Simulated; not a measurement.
## Zinc-blende AlSb: properties by level of theory

Reference values: band gap 1.73 eV (measured, zero-point renormalisation of 35 meV (experimental, the table's column) added back here, indirect; inputs from Miglio et al. (2020), arXiv:2011.12765); elastic constant C11 87.7 GPa (measured, temperature not stated, no zero-point or thermal correction; as tabulated in Oses et al. (2018), arXiv:1811.08464); elastic constant C44 40.8 GPa (measured, temperature not stated, no zero-point or thermal correction; as tabulated in Oses et al. (2018), arXiv:1811.08464).

```csv
level (code),band gap (eV),elastic constant C11 (GPa),elastic constant C44 (GPa),Voigt–Reuss–Hill shear modulus (GPa)
PBE,1.21,76.6,36.6,29.0
PBEsol+SOC,0.91,(withheld),36.8,28.9
r²SCAN,1.48,(withheld),41.2,32.5
B3LYP (VWN-RPA form),2.35,82.2,(withheld),33.4
```

### Question
Complete the blanks.

### Answer

- PBEsol+SOC, elastic constant C11 (GPa): 80.3
- r²SCAN, elastic constant C11 (GPa): 86.1
- B3LYP (VWN-RPA form), elastic constant C44 (GPa): 41.7

Differences from the reference values (errors of the level alone only where the reference is corrected to a static lattice):

| level | elastic constant C11 (%) | elastic constant C44 (%) |
|---|---|---|
| PBE | -12.7 | -10.3 |
| PBEsol+SOC | -8.4 | -9.8 |
| r²SCAN | -1.8 | +1.0 |
| B3LYP (VWN-RPA form) | -6.3 | +2.2 |

Nearest: elastic constant C11, not ranked (reference at room or unstated temperature); elastic constant C44, not ranked (reference at room or unstated temperature).

Computed values are for a static lattice. Levels without +SOC have no spin–orbit coupling; where heavier elements are present it shifts gaps, mostly down, and can invert bands.  Band gaps are at the measured cell; elastic constants and shear moduli are at each level's own relaxed cell. Cutoffs and k meshes differ between the levels. The program's density-functional and Hartree–Fock values are scalar-relativistic unless marked +SOC, with PAW data made under PBE.

The program's density-functional and Hartree–Fock values are scalar-relativistic unless marked +SOC, with PAW data made under PBE.

Unless a cell is named, each level is at its own relaxed cell.

Differences are worked out from the printed values.

The computed numbers hold no vibrational or temperature effects.
